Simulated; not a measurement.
# H3O+ (singlet): correlated methods under varied settings at scale of all distances = 2.013

What do other methods and options give for H3O+ (singlet) at this geometry, and how long do they take?

The runs use an electronic-structure code, Gaussian basis; the settings change from run to run.

17 further runs of the same task are left out: 1 for a known fault of the program, 13 that didn't finish, 3 set aside as unsound or not needed. Runs told in other sessions of the task aren't counted.

### 1 What is computed

The geometry derives from a PBE0/def2-TZVP stationary point (not a proven minimum). All distances are scaled together.

4 atoms, charge 1, spin multiplicity 1.

Atoms are counted from 1 here; the program's logs count them from 0.

No contacts short enough for the rule that draws bonds.

### 2 CASCI(4,5)/STO-3G

Contents of in.yaml:

```yaml
crystal:
  periodic: [false, false, false]
  atoms:
    - {symbol: O, position_ang: [0.000315, -0.000210, -0.084390]}
    - {symbol: H, position_ang: [1.894296, 0.028523, 0.453539]}
    - {symbol: H, position_ang: [-0.973376, 1.629365, 0.438834]}
    - {symbol: H, position_ang: [-0.925928, -1.654554, 0.447185]}
basis:
  gaussian: {orbitals: STO-3G}
total_charge: 1
correlation: {active_space: {window: {electrons: 4, orbitals: 5}, fixed_orbitals: true, states: [{multiplicity: 1, weights: [1, 0.5, 1, 1]}], root: 2}}
output: {forces: true}
```

Started as:

```console
dft run in.yaml --threads 1 --pin off --events-out ev --progress --plain --max-ram 2393MiB
```

Standard output:

```text
Functional definition: HF
  name "HF"
  cite "Fock, Z. Phys. 61, 126 (1930) doi:10.1007/BF01340294"
  parent pbe
  exchange = exact_x
  correlation = 0
108 factors; integrals over basis functions are off by at most 4.1e-8 eV
mean field evaluation 1: about -2006.7162 eV, gradient 4.0e1 eV
mean field evaluation 2: about -2006.7112 eV, gradient 4.0e1 eV
mean field evaluation 4: about -2026.4060 eV, gradient 2.6e1 eV
mean field evaluation 8: about -2027.5292 eV, gradient 2.1e1 eV
mean field evaluation 16: about -2029.4456 eV, gradient 9.0e-6 eV
mean field evaluation 32: about -2017.3572 eV, gradient 2.0e1 eV
mean field evaluation 64: about -2025.1688 eV, gradient 1.7e0 eV
mean field evaluation 96: about -2025.5763 eV, gradient 2.6e0 eV
mean field evaluation 128: about -2029.3098 eV, gradient 6.0e0 eV
mean field -2029.44564721 eV, -74.5807519272 hartree, gradient 6.5e-6 eV, S^2 0.000000; 7 other end points of the search recorded, 0 dependent functions left out
reference -2029.44564721 eV, -74.5807519272 hartree; 5, 5 occupied and 3, 3 virtual orbitals, 108 factors
state -2036.20447896 eV, -74.8291344129 hartree
state -2034.06136841 eV, -74.7503765527 hartree
state -2034.06136764 eV, -74.7503765245 hartree
state -2032.34383614 eV, -74.6872584061 hartree
the calculation of the forces begins
Total energy: -2034.06136764 eV, -74.7503765245 hartree
Atom 0 at     0.000315    -0.000210    -0.084390 Å, force    -0.006823     0.004537     1.822888 eV/Å
Atom 1 at     1.894296     0.028523     0.453539 Å, force    -0.223212    -0.004772    -0.608462 eV/Å
Atom 2 at    -0.973376     1.629365     0.438834 Å, force     0.117839    -0.195165    -0.606716 eV/Å
Atom 3 at    -0.925928    -1.654554     0.447185 Å, force     0.112196     0.195401    -0.607710 eV/Å
Dipole moment:    -0.001013     0.000674     0.270989 e Å
```

It took 0.12 s on 1 thread of Arm Neoverse V1, shared host.

From the report: 52 determinants; active occupations (of the averaged states) 1.37, 1.27, 0.58, 0.40, 0.37.

### 3 MP2 on RHF/STO-3G

in.yaml: that of step 2 with these lines changed.

```diff
@@ -10,3 +10,4 @@
 total_charge: 1
-correlation: {active_space: {window: {electrons: 4, orbitals: 5}, fixed_orbitals: true, states: [{multiplicity: 1, weights: [1, 0.5, 1, 1]}], root: 2}}
+magnetization: {spin_polarized: false}
+correlation: {method: mp2, electrons: outside_noble_gas}
 output: {forces: true}
```

The command is unchanged.

Standard output:

```text
Functional definition: HF
  name "HF"
  cite "Fock, Z. Phys. 61, 126 (1930) doi:10.1007/BF01340294"
  parent pbe
  exchange = exact_x
  correlation = 0
105 factors; integrals over basis functions are off by at most 1.3e-6 eV
mean field evaluation 1: about -2006.7162 eV, gradient 4.0e1 eV
mean field evaluation 2: about -2006.7112 eV, gradient 4.0e1 eV
mean field evaluation 4: about -2026.4060 eV, gradient 2.6e1 eV
mean field evaluation 8: about -2027.5292 eV, gradient 2.1e1 eV
mean field evaluation 16: about -2029.4456 eV, gradient 9.0e-6 eV
mean field evaluation 32: about -2017.3572 eV, gradient 2.0e1 eV
mean field evaluation 64: about -2025.1688 eV, gradient 1.7e0 eV
mean field evaluation 96: about -2025.5763 eV, gradient 2.6e0 eV
mean field evaluation 128: about -2029.3098 eV, gradient 6.0e0 eV
mean field -2029.44564687 eV, -74.5807519150 hartree, gradient 6.5e-6 eV, S^2 0.000000; 7 other end points of the search recorded, 0 dependent functions left out; unrestricted orbitals would lower it
unrestricted determinant -2036.09620751 eV, -74.8251555105 hartree, S^2 2.2361
1 core orbitals not correlated: weight in the atoms' cores, before any rotation towards them, 1.000 or more for the frozen orbitals, at most 0.000 for the correlated occupied ones
reference -2029.44564687 eV, -74.5807519150 hartree; 4, 4 occupied and 3, 3 virtual orbitals, 105 factors
second order -6.68789150 eV of doubles, -0.00000000 eV of singles
the calculation of the forces begins
Total energy: -2036.13353838 eV, -74.8265273944 hartree
Atom 0 at     0.000315    -0.000210    -0.084390 Å, force    -0.000162     0.000105     0.042201 eV/Å
Atom 1 at     1.894296     0.028523     0.453539 Å, force    -3.604668    -0.052152    -0.027413 eV/Å
Atom 2 at    -0.973376     1.629365     0.438834 Å, force     1.847520    -3.095770     0.000545 eV/Å
Atom 3 at    -0.925928    -1.654554     0.447185 Å, force     1.757309     3.147817    -0.015333 eV/Å
Dipole moment:    -0.001504     0.001002     0.402551 e Å
```

It took 0.15 s on 1 thread of Arm Neoverse V1, shared host.

### 4 NEVPT4(SD)(10,5)/STO-3G

in.yaml: that of step 3 with these lines changed.

```diff
@@ -10,4 +10,3 @@
 total_charge: 1
-magnetization: {spin_polarized: false}
-correlation: {method: mp2, electrons: outside_noble_gas}
-output: {forces: true}
+correlation: {method: fic_nevpt4_sd, electrons: all, active_space: {window: {electrons: 10, orbitals: 5}}}
+accuracy: high
```

Launched as before.

Standard output:

```text
Functional definition: HF
  name "HF"
  cite "Fock, Z. Phys. 61, 126 (1930) doi:10.1007/BF01340294"
  parent pbe
  exchange = exact_x
  correlation = 0
108 factors; integrals over basis functions are off by at most 3.0e-8 eV
mean field evaluation 1: about -2006.7162 eV, gradient 4.0e1 eV
mean field evaluation 2: about -2006.7112 eV, gradient 4.0e1 eV
mean field evaluation 4: about -2026.4060 eV, gradient 2.6e1 eV
mean field evaluation 8: about -2027.5292 eV, gradient 2.1e1 eV
mean field evaluation 16: about -2029.4456 eV, gradient 9.0e-6 eV
mean field evaluation 32: about -2029.4456 eV, gradient 1.2e-8 eV
mean field evaluation 64: about -2024.9349 eV, gradient 8.4e-7 eV
mean field evaluation 96: about -2023.4090 eV, gradient 4.9e0 eV
mean field evaluation 128: about -2022.0461 eV, gradient 4.7e1 eV
mean field -2029.44564721 eV, -74.5807519272 hartree, gradient 4.0e-8 eV, S^2 0.000000; 7 other end points of the search recorded, 0 dependent functions left out; unrestricted orbitals would lower it
reference -2029.44564721 eV, -74.5807519272 hartree; 5, 5 occupied and 3, 3 virtual orbitals, 108 factors
state -2029.44564721 eV, -74.5807519272 hartree
state -2029.44564721 eV, -74.5807519272 hartree; corrected -2036.60517768 eV, -74.8438598190 hartree
Total energy: -2036.60517768 eV, -74.8438598190 hartree
```

Wall time 0.33 s (1 thread of Arm Neoverse V1, shared host).

From the report: 1 determinant; active occupations 2.00, 2.00, 2.00, 2.00, 2.00.

### 5 MRCISD+Q(4,5)/6-31G

in.yaml: that of step 4 with these lines changed.

```diff
@@ -8,5 +8,6 @@
 basis:
-  gaussian: {orbitals: STO-3G}
+  gaussian: {orbitals: 6-31G}
 total_charge: 1
-correlation: {method: fic_nevpt4_sd, electrons: all, active_space: {window: {electrons: 10, orbitals: 5}}}
+hamiltonian: {pseudopotentials: {relativity: scalar}}
+correlation: {method: fic_mrcisd_q, electrons: all, active_space: {window: {electrons: 4, orbitals: 5}}}
 accuracy: high
```

The command is unchanged.

Standard output:

```text
Functional definition: HF
  name "HF"
  cite "Fock, Z. Phys. 61, 126 (1930) doi:10.1007/BF01340294"
  parent pbe
  exchange = exact_x
  correlation = 0
280 factors; integrals over basis functions are off by at most 3.3e-9 eV
mean field evaluation 1: about -2039.2866 eV, gradient 9.4e1 eV
mean field evaluation 2: about -2039.2980 eV, gradient 9.3e1 eV
mean field evaluation 4: about -2053.3814 eV, gradient 5.7e1 eV
mean field evaluation 8: about -2061.4422 eV, gradient 3.3e-1 eV
mean field evaluation 16: about -2061.4515 eV, gradient 1.5e-8 eV
mean field evaluation 32: about -2053.7856 eV, gradient 8.3e0 eV
mean field evaluation 64: about -2054.5457 eV, gradient 4.3e0 eV
mean field evaluation 96: about -2039.2843 eV, gradient 9.4e1 eV
mean field -2061.45148768 eV, -75.7569448703 hartree, gradient 4.3e-8 eV, S^2 0.000000; 4 other end points of the search recorded, 0 dependent functions left out; unrestricted orbitals would lower it
reference -2061.45148768 eV, -75.7569448703 hartree; 5, 5 occupied and 10, 10 virtual orbitals, 280 factors
state -2065.98507001 eV, -75.9235509480 hartree
contracted CI cycle   1: correlation 0.00000000 eV, 0.0000000000 hartree, residual 1.42e1 eV
contracted CI cycle   2: correlation -2.38727027 eV, -0.0877305643 hartree, residual 3.21e0 eV
contracted CI cycle   3: correlation -2.69205422 eV, -0.0989311679 hartree, residual 2.35e0 eV
contracted CI cycle   4: correlation -2.87885120 eV, -0.1057958302 hartree, residual 1.63e0 eV
contracted CI cycle   5: correlation -2.93839699 eV, -0.1079840978 hartree, residual 6.70e-1 eV
contracted CI cycle   6: correlation -2.94683894 eV, -0.1082943335 hartree, residual 2.77e-1 eV
contracted CI cycle   7: correlation -2.94890936 eV, -0.1083704203 hartree, residual 1.56e-1 eV
contracted CI cycle   8: correlation -2.94948041 eV, -0.1083914058 hartree, residual 8.11e-2 eV
contracted CI cycle   9: correlation -2.94963170 eV, -0.1083969658 hartree, residual 3.98e-2 eV
contracted CI cycle  10: correlation -2.94966771 eV, -0.1083982889 hartree, residual 2.07e-2 eV
contracted CI cycle  11: correlation -2.94967677 eV, -0.1083986219 hartree, residual 1.02e-2 eV
contracted CI cycle  12: correlation -2.94967896 eV, -0.1083987025 hartree, residual 4.66e-3 eV
contracted CI cycle  13: correlation -2.94967935 eV, -0.1083987168 hartree, residual 2.11e-3 eV
contracted CI cycle  14: correlation -2.94967945 eV, -0.1083987206 hartree, residual 1.13e-3 eV
contracted CI cycle  15: correlation -2.94967948 eV, -0.1083987215 hartree, residual 5.72e-4 eV
contracted CI cycle  16: correlation -2.94967949 eV, -0.1083987218 hartree, residual 2.96e-4 eV
contracted CI cycle  17: correlation -2.94967949 eV, -0.1083987218 hartree, residual 1.22e-4 eV
contracted CI cycle  18: correlation -2.94967949 eV, -0.1083987218 hartree, residual 4.40e-5 eV
contracted CI cycle  19: correlation -2.94967949 eV, -0.1083987218 hartree, residual 1.93e-5 eV
contracted CI cycle  20: correlation -2.94967949 eV, -0.1083987219 hartree, residual 8.93e-6 eV
contracted CI cycle  21: correlation -2.94967949 eV, -0.1083987219 hartree, residual 4.41e-6 eV
contracted CI cycle  22: correlation -2.94967949 eV, -0.1083987219 hartree, residual 2.15e-6 eV
contracted CI cycle  23: correlation -2.94967949 eV, -0.1083987219 hartree, residual 9.76e-7 eV
state -2065.98507001 eV, -75.9235509480 hartree; corrected -2069.46330516 eV, -76.0513737320 hartree
state -2065.85968119 eV, -75.9189429936 hartree
contracted CI cycle   1: correlation 0.00000000 eV, 0.0000000000 hartree, residual 1.42e1 eV
contracted CI cycle   2: correlation -2.30833150 eV, -0.0848296181 hartree, residual 2.82e0 eV
contracted CI cycle   3: correlation -2.55602571 eV, -0.0939322121 hartree, residual 2.07e0 eV
contracted CI cycle   4: correlation -2.74431428 eV, -0.1008516897 hartree, residual 2.06e0 eV
contracted CI cycle   5: correlation -2.88900139 eV, -0.1061688428 hartree, residual 1.41e0 eV
contracted CI cycle   6: correlation -2.92626935 eV, -0.1075384150 hartree, residual 5.53e-1 eV
contracted CI cycle   7: correlation -2.93272086 eV, -0.1077755038 hartree, residual 2.36e-1 eV
contracted CI cycle   8: correlation -2.93383769 eV, -0.1078165464 hartree, residual 1.22e-1 eV
contracted CI cycle   9: correlation -2.93421560 eV, -0.1078304345 hartree, residual 7.30e-2 eV
contracted CI cycle  10: correlation -2.93434836 eV, -0.1078353133 hartree, residual 3.91e-2 eV
contracted CI cycle  11: correlation -2.93438199 eV, -0.1078365490 hartree, residual 2.54e-2 eV
contracted CI cycle  12: correlation -2.93439977 eV, -0.1078372027 hartree, residual 1.74e-2 eV
contracted CI cycle  13: correlation -2.93440417 eV, -0.1078373641 hartree, residual 5.92e-3 eV
contracted CI cycle  14: correlation -2.93440469 eV, -0.1078373832 hartree, residual 2.19e-3 eV
contracted CI cycle  15: correlation -2.93440476 eV, -0.1078373859 hartree, residual 8.38e-4 eV
contracted CI cycle  16: correlation -2.93440477 eV, -0.1078373863 hartree, residual 3.24e-4 eV
contracted CI cycle  17: correlation -2.93440477 eV, -0.1078373864 hartree, residual 1.70e-4 eV
contracted CI cycle  18: correlation -2.93440477 eV, -0.1078373864 hartree, residual 7.89e-5 eV
contracted CI cycle  19: correlation -2.93440477 eV, -0.1078373864 hartree, residual 3.49e-5 eV
contracted CI cycle  20: correlation -2.93440477 eV, -0.1078373864 hartree, residual 1.70e-5 eV
contracted CI cycle  21: correlation -2.93440477 eV, -0.1078373864 hartree, residual 6.88e-6 eV
contracted CI cycle  22: correlation -2.93440477 eV, -0.1078373864 hartree, residual 3.69e-6 eV
contracted CI cycle  23: correlation -2.93440477 eV, -0.1078373864 hartree, residual 2.44e-6 eV
contracted CI cycle  24: correlation -2.93440477 eV, -0.1078373864 hartree, residual 1.21e-6 eV
contracted CI cycle  25: correlation -2.93440477 eV, -0.1078373864 hartree, residual 8.02e-7 eV
contracted CI cycle  26: correlation -2.93440477 eV, -0.1078373864 hartree, residual 4.59e-7 eV
contracted CI cycle  27: correlation -2.93440477 eV, -0.1078373864 hartree, residual 1.31e-7 eV
contracted CI cycle  28: correlation -2.93440477 eV, -0.1078373864 hartree, residual 4.79e-8 eV
state -2065.85968119 eV, -75.9189429936 hartree; corrected -2070.05207595 eV, -76.0730106596 hartree
state -2065.85968119 eV, -75.9189429936 hartree; corrected -2070.05207595 eV, -76.0730106596 hartree
WARN: the results are in doubt because another end's mean lies 0.125 eV lower, and its corrected mean 0.589 eV higher
Total energy: -2070.05207595 eV, -76.0730106596 hartree
Relativity: scalar
In doubt: another end's mean lies 0.125 eV lower, and its corrected mean 0.589 eV higher
```

It took 1.1 s on 1 thread of Arm Neoverse V1, shared host.

From the report: 52 determinants; active occupations 1.75, 1.75, 0.21, 0.21, 0.07. Mind the lines of doubt at the end of the log.

(Continued in part 2 of 2.)
